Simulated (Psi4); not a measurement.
# C2H4O (oxirane): TPSS/ANO0 (sfX2C), part 2 of 2

Psi4 1.11. The steps go on from the part before.

### Step 3. The distorted shape at the same level

calc.dat

```
memory 1.6 GB

molecule geom {
  C     -0.808456    -0.162246    -0.272513
  C      0.423360     0.246788     0.228718
  O     -0.390526     1.027690    -0.054165
  H     -0.626038    -0.580454    -1.442072
  H     -1.391759    -0.824567     0.219470
  H      0.909169    -0.028621     1.410610
  H      1.481111     0.084684    -0.115949
  no_reorient
  no_com
}

set scf_type pk
set relativistic x2c

energy('tpss/ANO0')
print_variables()
```

On the command line:

```console
psi4 calc.dat calc.out -n 1
```

calc.out:

```text
Psi4 1.11 release

Relativistic analytic gradients are not implemented yet, re-routing to finite differences.

   => Loading Basis Set <=

    Name: ANO0
    Role: ORBITAL
    Keyword: BASIS

         ---------------------------------------------------------
                                   SCF
                              RKS Reference
                        1 Threads,   1525 MiB Core
         ---------------------------------------------------------

  ==> Geometry <==

    Molecular point group: c1
    Full point group: C1

    Geometry (in Angstrom), charge = 0, multiplicity = 1:

       Center              X                  Y                   Z               Mass
    ------------   -----------------  -----------------  -----------------  -----------------
         C           -0.808456000000    -0.162246000000    -0.272513000000    12.000000000000
         C            0.423360000000     0.246788000000     0.228718000000    12.000000000000
         O           -0.390526000000     1.027690000000    -0.054165000000    15.994914619570
         H           -0.626038000000    -0.580454000000    -1.442072000000     1.007825032230
         H           -1.391759000000    -0.824567000000     0.219470000000     1.007825032230
         H            0.909169000000    -0.028621000000     1.410610000000     1.007825032230
         H            1.481111000000     0.084684000000    -0.115949000000     1.007825032230

  Running in c1 symmetry.

  Rotational constants: A =      0.79163  B =      0.69033  C =      0.42854 [cm^-1]
  Rotational constants: A =  23732.34824  B =  20695.52339  C =  12847.19366 [MHz]
  Nuclear repulsion =   81.231684841961226

  Charge       = 0
  Multiplicity = 1
  Electrons    = 24
  Nalpha       = 12
  Nbeta        = 12

  ==> Algorithm <==

  SCF Algorithm Type is PK.
  DIIS enabled.
  MOM disabled.
  Fractional occupation disabled.
  Guess Type is SAD.
  Energy threshold   = 1.00e-06
  Density threshold  = 1.00e-06
  Integral threshold = 1.00e-12

  ==> Primary Basis <==

  Basis Set: ANO0
    Blend: ANO0
    Number of shells: 30
    Number of basis functions: 62
    Number of Cartesian functions: 65
    Spherical Harmonics?: true
    Max angular momentum: 2

  ==> DFT Potential <==

   => LibXC <=

    Version 7.1.2

   => Composite Functional: TPSS <=

    TPSS Meta-GGA XC Functional

    Deriv               =              1
    GGA                 =           TRUE
    Meta                =           TRUE

    Exchange Hybrid     =          FALSE
    MP2 Hybrid          =          FALSE

   => Exchange Functionals <=

    1.0000   XC_MGGA_X_TPSS

   => Correlation Functionals <=

    1.0000   XC_MGGA_C_TPSS

   => LibXC Density Thresholds  <==

    XC_MGGA_C_TPSS:  1.00E-15
    XC_MGGA_X_TPSS:  1.00E-15

   => Molecular Quadrature <=

    Radial Scheme          =       TREUTLER
    Pruning Scheme         =           NONE
    Nuclear Scheme         =       TREUTLER

    Blocking Scheme        =         OCTREE
    BS radius alpha        =              1
    Pruning alpha          =              1
    Radial Points          =             75
    Spherical Points       =            302
    Total Points           =         152420
    Total Blocks           =           1207
    Max Points             =            256
    Max Functions          =             62
    Weights Tolerance      =       1.00E-15

   => Loading Basis Set <=

    Name: (ANO0 AUX)
    Role: DECON
    Keyword: BASIS_RELATIVISTIC

  ==> Integral Setup <==

  Using in-core PK algorithm.
   Calculation information:
      Number of atoms:                   7
      Number of AO shells:              30
      Number of primitives:            271
      Number of atomic orbitals:        65
      Number of basis functions:        62

      Integral cutoff                 1.00e-12
      Number of threads:                 1

  Performing in-core PK
  Using 3816162 doubles for integral storage.
  We computed 108345 shell quartets total.
  Whereas there are 108345 unique shell quartets.

  ==> DiskJK: Disk-Based J/K Matrices <==

    J tasked:                  Yes
    K tasked:                   No
    wK tasked:                  No
    Memory [MiB]:              423
    Schwarz Cutoff:          1E-12

  Cached 100.0% of DFT collocation blocks in 0.704 [GiB].

 OEINTS: Using relativistic (X2C) overlap, kinetic, and potential integrals.
         ------------------------------------------------------------
         Spin-Free X2C Integrals at the One-Electron Level (SFX2C-1e)
         ------------------------------------------------------------

  ==> X2C Options <==

    Computational Basis: ANO0
    X2C Basis: (ANO0 AUX)
    The X2C Hamiltonian will be computed in the X2C Basis

    Comparing only 62 out of 305 elements of H_Dirac

    The 1-norm of |H_X2C - H_Dirac| is: 49.081335104757

    WARNING: The X2C and Dirac Hamiltonians have substatially different eigenvalues!
             This is probably caused by the recontraction of the basis set.

  Minimum eigenvalue in the overlap matrix is 3.9750025799E-03.
  Reciprocal condition number of the overlap matrix is 9.7846001787E-04.
    Using symmetric orthogonalization.

  ==> Pre-Iterations <==

  SCF Guess: Superposition of Atomic Densities via on-the-fly atomic UHF (no occupation information).

   -------------------------
    Irrep   Nso     Nmo
   -------------------------
     A         62      62
   -------------------------
    Total      62      62
   -------------------------

  ==> Iterations <==

                        Total Energy        Delta E     RMS |[F,P]|

   @RKS iter SAD:  -154.04364642323864   -1.54044e+02   0.00000e+00
   @RKS iter   1:  -153.46728196243177    5.76364e-01   1.31748e-02 ADIIS/DIIS
   @RKS iter   2:  -152.96837120154055    4.98911e-01   2.10112e-02 ADIIS/DIIS
   @RKS iter   3:  -153.78782231366804   -8.19451e-01   2.48263e-03 ADIIS/DIIS
   @RKS iter   4:  -153.79478260427811   -6.96029e-03   1.39537e-03 ADIIS/DIIS
   @RKS iter   5:  -153.79748808258694   -2.70548e-03   1.47645e-04 ADIIS/DIIS
   @RKS iter   6:  -153.79753241038918   -4.43278e-05   3.92361e-05 DIIS
   @RKS iter   7:  -153.79753485547172   -2.44508e-06   1.60709e-05 DIIS
   @RKS iter   8:  -153.79753532872641   -4.73255e-07   1.78382e-06 DIIS
   @RKS iter   9:  -153.79753533567757   -6.95115e-09   2.21736e-07 DIIS
  Energy and wave function converged.

  ==> Post-Iterations <==

   Electrons on quadrature grid:
      Ntotal   =   24.0000013923 ; deviation = 1.392e-06

    Orbital Energies [Eh]
    ---------------------

    Doubly Occupied:

       1A    -18.951377     2A    -10.058496     3A    -10.056060
       4A     -1.183722     5A     -0.639902     6A     -0.598723
       7A     -0.506949     8A     -0.493921     9A     -0.445859
      10A     -0.301747    11A     -0.263914    12A     -0.223748

    Virtual:

      13A      0.072571    14A      0.107274    15A      0.121174
      16A      0.148884    17A      0.185633    18A      0.254138
      19A      0.349107    20A      0.396309    21A      0.441182
      22A      0.475849    23A      0.515558    24A      0.588289
      25A      0.608407    26A      0.655994    27A      0.672221
      28A      0.777779    29A      0.813729    30A      0.891063
      31A      0.918573    32A      0.992996    33A      1.034749
      34A      1.074176    35A      1.159590    36A      1.193087
      37A      1.245044    38A      1.341367    39A      1.371539
      40A      1.449207    41A      1.482779    42A      1.539896
      43A      1.563403    44A      1.607385    45A      1.716589
      46A      1.805243    47A      1.862527    48A      1.975256
      49A      2.132051    50A      2.245061    51A      2.340540
      52A      2.383575    53A      2.480495    54A      2.667841
      55A      2.710192    56A      2.759022    57A      2.853706
      58A      3.125922    59A      3.368994    60A      3.585243
      61A      3.990193    62A      4.175541

    Final Occupation by Irrep:
              A
    DOCC [    12 ]
    NA   [    12 ]
    NB   [    12 ]

  @RKS Final Energy:  -153.79753533567757

   => Energetics <=

    Nuclear Repulsion Energy =             81.2316848419612256
    One-Electron Energy =                -368.1485593427926801
    Two-Electron Energy =                 154.2192827609988797
    DFT Exchange-Correlation Energy =     -21.0999435958449837
    Empirical Dispersion Energy =           0.0000000000000000
    VV10 Nonlocal Energy =                  0.0000000000000000
    Total Energy =                       -153.7975353356775656

Computation Completed

Properties will be evaluated at   0.000000,   0.000000,   0.000000 [a0]

Properties computed using the SCF density matrix

 Multipole Moments:

 ------------------------------------------------------------------------------------
     Multipole            Electronic (a.u.)      Nuclear  (a.u.)        Total (a.u.)
 ------------------------------------------------------------------------------------

 L = 1.  Multiply by 2.5417464519 to convert [e a0] to [Debye]
 Dipole X            :          9.5902115           -9.5663625            0.0238491
 Dipole Y            :        -14.3105298           13.9458273           -0.3647025
 Dipole Z            :          1.1276710           -1.1792477           -0.0515767
 Magnitude           :                                                    0.3691028

 ------------------------------------------------------------------------------------

	total time  =         41 seconds =       0.68 minutes

  Variable Map:
  ----------------------------------------------------------------------------
  "CURRENT ENERGY"              =>    -153.797535335678
  "CURRENT REFERENCE ENERGY"    =>    -153.797535335678
  "DD SOLVATION ENERGY"         =>       0.000000000000
  "DFT FUNCTIONAL TOTAL ENERGY" =>    -153.797535335678
  "DFT TOTAL ENERGY"            =>    -153.797535335678
  "DFT VV10 ENERGY"             =>       0.000000000000
  "DFT XC ENERGY"               =>     -21.099943595845
  "GRID ELECTRONS ALPHA"        =>      12.000000696140
  "GRID ELECTRONS BETA"         =>      12.000000696140
  "GRID ELECTRONS TOTAL"        =>      24.000001392280
  "NUCLEAR REPULSION ENERGY"    =>      81.231684841961
  "ONE-ELECTRON ENERGY"         =>    -368.148559342793
  "PCM POLARIZATION ENERGY"     =>       0.000000000000
  "PE ENERGY"                   =>       0.000000000000
  "SCF ITERATION ENERGY"        =>    -153.797535335678
  "SCF ITERATIONS"              =>       9.000000000000
  "SCF TOTAL ENERGY"            =>    -153.797535335678
  "TWO-ELECTRON ENERGY"         =>     154.219282760999
  "XC GRID RADIAL POINTS"       =>      75.000000000000
  "XC GRID SPHERICAL POINTS"    =>     302.000000000000
  "XC GRID TOTAL POINTS"        =>  152420.000000000000

  Array Variable Map:
  ----------------------------------------------------------------------------
  "CURRENT DIPOLE"              =>       0.023849058607 ... -0.051576727044 1 by 3
  "SCF DIPOLE"                  =>       0.023849058607 ... -0.051576727044 1 by 3
  "SCF TOTAL ENERGIES"          =>    -154.043646423239 ... -153.797535335678 1 by 10

    Psi4 run time: 0:00:40.90
```

Run time: 42 s. Hardware: 1 thread of AMD EPYC 9R45 (Zen 5), shared host; peak memory 1.2 GiB.

### Step 4. Outcome

The summary covers parts 1 to 2.

At TPSS/ANO0 (sfX2C):

```
                              quantity          value
             first shape: total energy  -153.94639 Eh
            first shape: dipole moment         1.81 D
              first shape: HOMO energy       -6.15 eV
              first shape: LUMO energy        2.20 eV
            first shape: HOMO–LUMO gap        8.36 eV
         distorted shape: total energy  -153.79754 Eh
        distorted shape: dipole moment         0.94 D
          distorted shape: HOMO energy       -6.09 eV
          distorted shape: LUMO energy        1.97 eV
        distorted shape: HOMO–LUMO gap        8.06 eV
energy change with the atoms displaced       4.051 eV
```

With the atoms displaced the energy rises by 4.05 eV (391 kJ/mol). The first shape isn't relaxed at this level, so the change isn't measured from a minimum. Experiment gives 1.89 D for the dipole moment (NIST CCCBDB), so the computed value is 0.08 D (4 %) too low.
